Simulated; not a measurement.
**BH3 (triplet): the correlation ladder at a displaced geometry (v2), cc-pVDZ**

How much of the correlation energy of BH3 (triplet) does each wave-function method recover here?

Method: cc-pVDZ, core rule «outside noble gas», up to 1 orbitals frozen; program: unnamed code, Gaussian basis.

Plan: UHF; CCSD(T) on ROHF; CCSD(T) on UHF; BCCD(T) on ROHF; CISD; CCSDT(Q) on ROHF; CCSDT(Q) on UHF; CASSCF and MRCISD+Q, 6 electrons in 7 orbitals; CASSCF and NEVPT2, 6 electrons in 7 orbitals; Full CI.

29 further runs of the same task are left out: 6 for a known fault of the program, 9 that didn't finish, 14 set aside as unsound or not needed.

### Step 1. The geometry

The geometry is a PBE0/def2-TZVP stationary point (not a proven minimum) with its atoms shifted at random (size 0.100 Å).

4 atoms, charge 0, spin multiplicity 3.

Atoms are counted from 1 here; the program's logs count them from 0.

Bond lengths: B1–H2 1.229 Å, B1–H3 1.138 Å, B1–H4 1.297 Å. Angles: H2–B1–H3 127.7°, H2–B1–H4 55.4°, H3–B1–H4 119.0°.

Geometry (Å):

```xyz
4
charge 0, multiplicity 3
B    -0.0961    0.0069    0.0864
H     0.1654    0.5544   -0.9830
H     0.5401   -0.0172    1.0294
H     0.3250   -0.6115   -0.9729
```

In the tables R marks a restricted open-shell determinant and U an unrestricted one; 'valence' is the active space of 6 electrons in 7 orbitals; energies count from the table's Hartree-Fock row.

### Step 2. UHF

in.yaml

```yaml
crystal:
  periodic: [false, false, false]
  atoms:
    - {symbol: B, position_ang: [-0.096070, 0.006930, 0.086383]}
    - {symbol: H, position_ang: [0.165366, 0.554382, -0.982963]}
    - {symbol: H, position_ang: [0.540055, -0.017176, 1.029366]}
    - {symbol: H, position_ang: [0.325012, -0.611533, -0.972930]}
basis:
  gaussian: {orbitals: cc-pVDZ}
magnetization: {spin_polarized: true, initial_magnetization: 2}
hamiltonian: {xc: hf}
output: {orbitals: {seedname: orbitals}}
```

Command:

```bash
$ dft run in.yaml --threads 1 --pin off --events-out ev --progress --plain --max-ram 2393MiB
```

Output:

```text
Functional definition: HF
  name "HF"
  cite "Fock, Z. Phys. 61, 126 (1930) doi:10.1007/BF01340294"
  parent pbe
  exchange = exact_x
  correlation = 0
263 factors; integrals over basis functions are off by at most 1.0e-3 eV
mean field evaluation 1: about -713.6780 eV, gradient 8.5e0 eV
mean field evaluation 2: about -713.6788 eV, gradient 8.5e0 eV
mean field evaluation 4: about -714.4778 eV, gradient 7.2e-1 eV
mean field evaluation 8: about -714.4884 eV, gradient 2.6e-3 eV
mean field -714.48840881 eV, -26.2569647261 hartree, gradient 1.5e-5 eV, S^2 2.007903; 0 other end points of the search recorded, 0 dependent functions left out
reference -714.48840881 eV, -26.2569647261 hartree; 5, 3 occupied and 24, 26 virtual orbitals, 263 factors
Total energy: -714.48840881 eV, -26.2569647261 hartree
```

Wall time 0.15 s (1 thread of Intel Xeon Platinum 8259CL at 2.50GHz, shared host).

From the report: ⟨S²⟩ of the determinant 2.008 (pure triplet: 2.00).

### Step 3. CCSD(T) on ROHF

Edit in.yaml of step 2 so:

```diff
@@ -9,4 +9,3 @@
   gaussian: {orbitals: cc-pVDZ}
-magnetization: {spin_polarized: true, initial_magnetization: 2}
-hamiltonian: {xc: hf}
-output: {orbitals: {seedname: orbitals}}
+magnetization: {spin_polarized: false, initial_magnetization: 2}
+correlation: {method: ccsd_t, electrons: outside_noble_gas}
```

The command is unchanged.

Output, cut to the lines that bear on the results:

```text
Functional definition: HF
  name "HF"
  cite "Fock, Z. Phys. 61, 126 (1930) doi:10.1007/BF01340294"
  parent pbe
[...]
263 factors; integrals over basis functions are off by at most 1.0e-3 eV
[...]
mean field -714.40058107 eV, -26.2537371162 hartree, gradient 1.9e-6 eV, S^2 2.000000; 0 other end points of the search recorded, 0 dependent functions left out
[...]
1 core orbitals not correlated: weight in the atoms' cores, before any rotation towards them, 1.000 or more for the frozen orbitals, at most 0.000 for the correlated occupied ones
reference -714.40058107 eV, -26.2537371162 hartree; 4, 2 occupied and 24, 26 virtual orbitals, 263 factors
second order -2.32917192 eV of doubles, -0.05430957 eV of singles
cycle   1  -2.82507455 eV  change   -4.4e-1 eV  update   4.3e-2
[...]
cycle   9  -2.97121386 eV  change   -6.1e-6 eV  update   4.4e-6
perturbative correction -0.05407098 eV, -0.0019870719 hartree
Total energy: -717.42586591 eV, -26.3649142835 hartree
```

Run time: 0.33 s. Hardware: 1 thread of Intel Xeon Platinum 8259CL at 2.50GHz, shared host.

From the report: correlation -3.0253 eV; T1 0.016; largest double amplitude 0.03.

### Step 4. CCSD(T) on UHF

Edit in.yaml of step 3 so:

```diff
@@ -9,3 +9,3 @@
   gaussian: {orbitals: cc-pVDZ}
-magnetization: {spin_polarized: false, initial_magnetization: 2}
+magnetization: {spin_polarized: true, initial_magnetization: 2}
 correlation: {method: ccsd_t, electrons: outside_noble_gas}
```

Launched as before.

Output, cut to the lines that bear on the results:

```text
Functional definition: HF
  name "HF"
  cite "Fock, Z. Phys. 61, 126 (1930) doi:10.1007/BF01340294"
  parent pbe
[...]
263 factors; integrals over basis functions are off by at most 1.0e-3 eV
[...]
mean field -714.48840881 eV, -26.2569647261 hartree, gradient 2.6e-6 eV, S^2 2.007903; 0 other end points of the search recorded, 0 dependent functions left out
1 core orbitals not correlated: weight in the atoms' cores, before any rotation towards them, 1.000 or more for the frozen orbitals, at most 0.000 for the correlated occupied ones
reference -714.48840881 eV, -26.2569647261 hartree; 4, 2 occupied and 24, 26 virtual orbitals, 263 factors
second order -2.29091082 eV of doubles, -0.00000000 eV of singles
cycle   1  -2.73075755 eV  change   -4.4e-1 eV  update   4.4e-2
[...]
cycle  10  -2.88529619 eV  change    1.9e-6 eV  update   3.1e-6
perturbative correction -0.05251982 eV, -0.0019300677 hartree
Total energy: -717.42622482 eV, -26.3649274731 hartree
```

It took 0.33 s on 1 thread of Intel Xeon Platinum 8259CL at 2.50GHz, shared host.

From the report: ⟨S²⟩ of the determinant 2.008 (pure triplet: 2.00); correlation -2.9378 eV; T1 0.010; largest double amplitude 0.03.

### Step 5. BCCD(T) on ROHF

Edit in.yaml of step 4 so:

```diff
@@ -9,3 +9,3 @@
   gaussian: {orbitals: cc-pVDZ}
-magnetization: {spin_polarized: true, initial_magnetization: 2}
-correlation: {method: ccsd_t, electrons: outside_noble_gas}
+magnetization: {spin_polarized: false, initial_magnetization: 2}
+correlation: {method: bccd_t, electrons: outside_noble_gas}
```

Same command.

Output, cut to the lines that bear on the results:

```text
Functional definition: HF
  name "HF"
  cite "Fock, Z. Phys. 61, 126 (1930) doi:10.1007/BF01340294"
  parent pbe
[...]
263 factors; integrals over basis functions are off by at most 1.0e-3 eV
[...]
mean field -714.40058107 eV, -26.2537371162 hartree, gradient 1.9e-6 eV, S^2 2.000000; 0 other end points of the search recorded, 0 dependent functions left out
[...]
1 core orbitals not correlated: weight in the atoms' cores, before any rotation towards them, 1.000 or more for the frozen orbitals, at most 0.000 for the correlated occupied ones
reference -714.40058107 eV, -26.2537371162 hartree; 4, 2 occupied and 24, 26 virtual orbitals, 263 factors
second order -2.32917192 eV of doubles, -0.05430957 eV of singles
cycle   1  -2.83120214 eV  change   -4.5e-1 eV  update   4.4e-2
[...]
cycle   9  -2.97105462 eV  change   -3.7e-6 eV  update   5.4e-6
perturbative correction -0.05409245 eV, -0.0019878607 hartree
Total energy: -717.42572813 eV, -26.3649092203 hartree
```

It took 0.45 s on 1 thread of Intel Xeon Platinum 8259CL at 2.50GHz, shared host.

From the report: correlation -3.0251 eV; largest double amplitude 0.03.

### Step 6. CISD

Edit in.yaml of step 5 so:

```diff
@@ -10,2 +10,2 @@
 magnetization: {spin_polarized: false, initial_magnetization: 2}
-correlation: {method: bccd_t, electrons: outside_noble_gas}
+correlation: {active_space: {ras: {orbitals: [2, 2, 24], electrons: 6, max_holes: 2, max_particles: 2}, fixed_orbitals: true}}
```

Same command.

Output:

```text
Functional definition: HF
  name "HF"
  cite "Fock, Z. Phys. 61, 126 (1930) doi:10.1007/BF01340294"
  parent pbe
  exchange = exact_x
  correlation = 0
263 factors; integrals over basis functions are off by at most 1.0e-3 eV
mean field evaluation 1: about -713.5882 eV, gradient 1.0e1 eV
mean field evaluation 2: about -713.5888 eV, gradient 1.0e1 eV
mean field evaluation 4: about -714.3975 eV, gradient 5.2e-1 eV
mean field evaluation 8: about -714.4006 eV, gradient 2.1e-4 eV
mean field -714.40058107 eV, -26.2537371162 hartree, gradient 1.9e-6 eV, S^2 2.000000; 0 other end points of the search recorded, 0 dependent functions left out
reference -714.40058107 eV, -26.2537371162 hartree; 5, 3 occupied and 24, 26 virtual orbitals, 263 factors
state -717.30710197 eV, -26.3605497892 hartree
Total energy: -717.30710197 eV, -26.3605497892 hartree
```

Run time: 0.36 s. Hardware: 1 thread of Intel Xeon Platinum 8259CL at 2.50GHz, shared host.

From the report: 23,248 determinants.

### Step 7. CCSDT(Q) on ROHF

Edit in.yaml of step 6 so:

```diff
@@ -10,2 +10,2 @@
 magnetization: {spin_polarized: false, initial_magnetization: 2}
-correlation: {active_space: {ras: {orbitals: [2, 2, 24], electrons: 6, max_holes: 2, max_particles: 2}, fixed_orbitals: true}}
+correlation: {method: ccsdt_q, electrons: outside_noble_gas}
```

Launched as before.

Output, cut to the lines that bear on the results:

```text
Functional definition: HF
  name "HF"
  cite "Fock, Z. Phys. 61, 126 (1930) doi:10.1007/BF01340294"
  parent pbe
[...]
528 factors; integrals over basis functions are off by at most 1.8e-7 eV
[...]
mean field -714.40058869 eV, -26.2537373961 hartree, gradient 1.9e-6 eV, S^2 2.000000; 0 other end points of the search recorded, 0 dependent functions left out
[...]
1 core orbitals not correlated: weight in the atoms' cores, before any rotation towards them, 1.000 or more for the frozen orbitals, at most 0.000 for the correlated occupied ones
reference -714.40058869 eV, -26.2537373961 hartree; 4, 2 occupied and 24, 26 virtual orbitals, 528 factors
second order -2.32917743 eV of doubles, -0.05430979 eV of singles
cycle   1  -2.82506493 eV  change   -4.4e-1 eV  update   4.7e-2
[...]
cycle  13  -3.03860080 eV  change    5.7e-7 eV  update   3.1e-7
perturbative correction -0.00123698 eV, -0.0000454581 hartree
Total energy: -717.44042647 eV, -26.3654493741 hartree
```

Run time: 2.8 s. Hardware: 1 thread of Intel Xeon Platinum 8259CL at 2.50GHz, shared host.

From the report: correlation -3.0398 eV; T1 0.016; largest double amplitude 0.03.

### Step 8. CCSDT(Q) on UHF

Edit in.yaml of step 7 so:

```diff
@@ -9,3 +9,3 @@
   gaussian: {orbitals: cc-pVDZ}
-magnetization: {spin_polarized: false, initial_magnetization: 2}
+magnetization: {spin_polarized: true, initial_magnetization: 2}
 correlation: {method: ccsdt_q, electrons: outside_noble_gas}
```

Same command.

Output, cut to the lines that bear on the results:

```text
Functional definition: HF
  name "HF"
  cite "Fock, Z. Phys. 61, 126 (1930) doi:10.1007/BF01340294"
  parent pbe
[...]
528 factors; integrals over basis functions are off by at most 1.8e-7 eV
[...]
mean field -714.48841678 eV, -26.2569650190 hartree, gradient 2.6e-6 eV, S^2 2.007903; 0 other end points of the search recorded, 0 dependent functions left out
1 core orbitals not correlated: weight in the atoms' cores, before any rotation towards them, 1.000 or more for the frozen orbitals, at most 0.000 for the correlated occupied ones
reference -714.48841678 eV, -26.2569650190 hartree; 4, 2 occupied and 24, 26 virtual orbitals, 528 factors
second order -2.29091605 eV of doubles, -0.00000000 eV of singles
cycle   1  -2.73074750 eV  change   -4.4e-1 eV  update   4.7e-2
[...]
cycle  14  -2.95118000 eV  change    9.4e-8 eV  update   2.2e-7
perturbative correction -0.00121056 eV, -0.0000444871 hartree
Total energy: -717.44080734 eV, -26.3654633708 hartree
```

Run time: 2.6 s. Hardware: 1 thread of Intel Xeon Platinum 8259CL at 2.50GHz, shared host.

From the report: ⟨S²⟩ of the determinant 2.008 (pure triplet: 2.00); correlation -2.9524 eV; T1 0.010; largest double amplitude 0.03.

### Step 9. CASSCF and MRCISD+Q, 6 electrons in 7 orbitals

Edit in.yaml of step 8 so:

```diff
@@ -9,3 +9,3 @@
   gaussian: {orbitals: cc-pVDZ}
-magnetization: {spin_polarized: true, initial_magnetization: 2}
-correlation: {method: ccsdt_q, electrons: outside_noble_gas}
+magnetization: {spin_polarized: false, initial_magnetization: 2}
+correlation: {method: fic_mrcisd_q, electrons: outside_noble_gas, active_space: {window: {electrons: 6, orbitals: 7}, shells: [{species: B, l: s, shell: 2}, {species: B, l: p, shell: 2}, {species: H, l: s, shell: 1}]}}
```

Same command.

Output, cut to the lines that bear on the results:

```text
Functional definition: HF
  name "HF"
  cite "Fock, Z. Phys. 61, 126 (1930) doi:10.1007/BF01340294"
  parent pbe
[...]
528 factors; integrals over basis functions are off by at most 1.8e-7 eV
[...]
mean field -714.40058869 eV, -26.2537373961 hartree, gradient 1.9e-6 eV, S^2 2.000000; 0 other end points of the search recorded, 0 dependent functions left out
reference -714.40058869 eV, -26.2537373961 hartree; 5, 3 occupied and 24, 26 virtual orbitals, 528 factors
state -715.51269784 eV, -26.2946066537 hartree
contracted CI cycle   1: correlation 0.00000000 eV, 0.0000000000 hartree, residual 1.09e1 eV
contracted CI cycle   2: correlation -1.78819693 eV, -0.0657150251 hartree, residual 2.24e0 eV
contracted CI cycle   3: correlation -1.85856784 eV, -0.0683011085 hartree, residual 4.35e-1 eV
contracted CI cycle   4: correlation -1.86163133 eV, -0.0684136894 hartree, residual 1.02e-1 eV
contracted CI cycle   5: correlation -1.86178634 eV, -0.0684193859 hartree, residual 2.39e-2 eV
contracted CI cycle   6: correlation -1.86179456 eV, -0.0684196883 hartree, residual 5.37e-3 eV
contracted CI cycle   7: correlation -1.86179497 eV, -0.0684197031 hartree, residual 1.24e-3 eV
contracted CI cycle   8: correlation -1.86179499 eV, -0.0684197039 hartree, residual 2.84e-4 eV
state -715.51269784 eV, -26.2946066537 hartree; corrected -717.43843260 eV, -26.3653761009 hartree
Total energy: -717.43843260 eV, -26.3653761009 hartree
Checks for a lower state left out: starts, orbital_swaps
```

Run time: 2.5 s. Hardware: 1 thread of Intel Xeon Platinum 8259CL at 2.50GHz, shared host.

From the report: 1,225 determinants; active occupations 1.98, 1.97, 1.00, 1.00, 0.02, 0.02, 0.01.

### Step 10. CASSCF and NEVPT2, 6 electrons in 7 orbitals

in.yaml

```yaml
crystal:
  periodic: [false, false, false]
  atoms:
    - {symbol: B, position_ang: [-0.096070, 0.006930, 0.086383]}
    - {symbol: H, position_ang: [0.165366, 0.554382, -0.982963]}
    - {symbol: H, position_ang: [0.540055, -0.017176, 1.029366]}
    - {symbol: H, position_ang: [0.325012, -0.611533, -0.972930]}
basis:
  gaussian: {orbitals: cc-pVDZ}
magnetization: {spin_polarized: false, initial_magnetization: 2}
correlation: {method: sc_nevpt2, electrons: outside_noble_gas, active_space: {window: {electrons: 6, orbitals: 7}, shells: [{species: B, l: s, shell: 2}, {species: B, l: p, shell: 2}, {species: H, l: s, shell: 1}]}}
```

Launched as before.

Output:

```text
Functional definition: HF
  name "HF"
  cite "Fock, Z. Phys. 61, 126 (1930) doi:10.1007/BF01340294"
  parent pbe
  exchange = exact_x
  correlation = 0
528 factors; integrals over basis functions are off by at most 1.8e-7 eV
mean field evaluation 1: about -713.5882 eV, gradient 1.0e1 eV
mean field evaluation 2: about -713.5889 eV, gradient 1.0e1 eV
mean field evaluation 4: about -714.3975 eV, gradient 5.2e-1 eV
mean field evaluation 8: about -714.4006 eV, gradient 2.1e-4 eV
mean field -714.40058869 eV, -26.2537373961 hartree, gradient 1.9e-6 eV, S^2 2.000000; 0 other end points of the search recorded, 0 dependent functions left out
reference -714.40058869 eV, -26.2537373961 hartree; 5, 3 occupied and 24, 26 virtual orbitals, 528 factors
state -715.51269784 eV, -26.2946066537 hartree
state -715.51269784 eV, -26.2946066537 hartree; corrected -716.93323772 eV, -26.3468105315 hartree
Total energy: -716.93323772 eV, -26.3468105315 hartree
Checks for a lower state left out: starts, orbital_swaps
```

Wall time 1.8 s (1 thread of Intel Xeon Platinum 8259CL at 2.50GHz, shared host).

From the report: 1,225 determinants; active occupations 1.98, 1.97, 1.00, 1.00, 0.02, 0.02, 0.01.

### Step 11. Full CI

Edit in.yaml of step 10 so:

```diff
@@ -10,2 +10,2 @@
 magnetization: {spin_polarized: false, initial_magnetization: 2}
-correlation: {method: sc_nevpt2, electrons: outside_noble_gas, active_space: {window: {electrons: 6, orbitals: 7}, shells: [{species: B, l: s, shell: 2}, {species: B, l: p, shell: 2}, {species: H, l: s, shell: 1}]}}
+correlation: {method: fci, electrons: outside_noble_gas}
```

The command is unchanged.

Output:

```text
Functional definition: HF
  name "HF"
  cite "Fock, Z. Phys. 61, 126 (1930) doi:10.1007/BF01340294"
  parent pbe
  exchange = exact_x
  correlation = 0
528 factors; integrals over basis functions are off by at most 1.8e-7 eV
mean field evaluation 1: about -713.5882 eV, gradient 1.0e1 eV
mean field evaluation 2: about -713.5889 eV, gradient 1.0e1 eV
mean field evaluation 4: about -714.3975 eV, gradient 5.2e-1 eV
mean field evaluation 8: about -714.4006 eV, gradient 2.1e-4 eV
mean field -714.40058869 eV, -26.2537373961 hartree, gradient 1.9e-6 eV, S^2 2.000000; 0 other end points of the search recorded, 0 dependent functions left out
mean field evaluation 16: about -714.4883 eV, gradient 8.7e-2 eV
1 core orbitals not correlated: weight in the atoms' cores, before any rotation towards them, 1.000 or more for the frozen orbitals, at most 0.000 for the correlated occupied ones
reference -714.40058869 eV, -26.2537373961 hartree; 4, 2 occupied and 24, 26 virtual orbitals, 528 factors
state -717.44064087 eV, -26.3654572533 hartree
Total energy: -717.44064087 eV, -26.3654572533 hartree
```

Wall time 38 s (1 thread of Intel Xeon Platinum 8259CL at 2.50GHz, shared host); peak memory 0.86 GiB.

From the report: 10,732,176 determinants, symmetry A.

### Step 12. Natural occupations

Natural occupations of the FCI state about the gap (report; correlated orbitals 1 to 10): 1.960, 1.952, 0.991, 0.988, 0.021, 0.020, 0.016, 0.009, 0.007, 0.006. The count of effectively unpaired electrons, Σ n²(2 − n)², is 2.02; a single determinant of this spin has 2.

### Step 13. The ladder

The yardstick is full CI for this spin, exact in this basis with these frozen cores. Rows without a time come out of other runs: HF, MP2 and CCSD of CCSD(T), CCSDT of CCSDT(Q), CASSCF and MRCISD of the multireference runs.

Differences are taken before rounding.

```tsv
method	energy from the lowest RHF (kcal/mol)	from FCI (kcal/mol)	time
RHF	0.00	+70.11	
UHF	-2.03	+68.08	
RMP2	-54.96	+15.14	
UMP2	-54.86	+15.25	
CISD	-67.03	+3.08	0.36 s
RCCSD	-68.52	+1.59	
UCCSD	-68.56	+1.54	
RCCSD(T)	-69.76	+0.34	0.33 s
UCCSD(T)	-69.77	+0.33	0.33 s
BCCD(T)	-69.76	+0.34	0.45 s
RCCSDT	-70.07	+0.03	
UCCSDT	-70.08	+0.02	
RCCSDT(Q)	-70.10	0.00	2.8 s
UCCSDT(Q)	-70.11	0.00	2.6 s
CASSCF valence	-25.65	+44.46	
NEVPT2 valence	-58.40	+11.70	1.8 s
MRCISD valence	-68.58	+1.53	
MRCISD+Q valence	-70.05	+0.05	2.5 s
FCI	-70.11	0	38 s
```

Among the levels timed on like hardware and quicker than the yardstick, those that no quicker one beats, quickest first: UCCSD(T) (0.33 s, +0.33 kcal/mol); MRCISD+Q valence (2.5 s, +0.05 kcal/mol); UCCSDT(Q) (2.6 s, 0.00 kcal/mol).

### Step 14. Summary of results

```
                         quantity                                                                                value
         FCI below the RHF energy                                                                           -3.0401 eV
                    RMP2 from FCI                                                                      +15.14 kcal/mol
                    UMP2 from FCI                                                                      +15.25 kcal/mol
                   RCCSD from FCI                                                                       +1.59 kcal/mol
                RCCSD(T) from FCI                                                                       +0.34 kcal/mol
                UCCSD(T) from FCI                                                                       +0.33 kcal/mol
               RCCSDT(Q) from FCI                                                                        0.00 kcal/mol
               UCCSDT(Q) from FCI                                                                        0.00 kcal/mol
          NEVPT2 valence from FCI                                                                      +11.70 kcal/mol
        MRCISD+Q valence from FCI                                                                       +0.05 kcal/mol
levels within 1 kcal/mol (43 meV)  RCCSD(T), UCCSD(T), BCCD(T), RCCSDT, UCCSDT, RCCSDT(Q), UCCSDT(Q), MRCISD+Q valence
                    T1 diagnostic                                                                                0.016
   effectively unpaired electrons                                                                                 2.02
```

In words: RCCSD(T) misses by +0.34 kcal/mol, 0.5 % of the correlation energy. One determinant dominates. Of the multireference levels listed MRCISD+Q valence comes nearest in total energy (+0.05 kcal/mol), which doesn't show that its space is the better one. These misses are within one basis, not against nature; the frozen cores of restricted and unrestricted runs differ, which can shift their rows.

For cost: UCCSDT(Q) gets within 0.00 kcal/mol in 2.6 s, where FCI took 38 s; the quickest level in the cost chart, UCCSD(T), takes 0.33 s and misses by 0.33 kcal/mol.
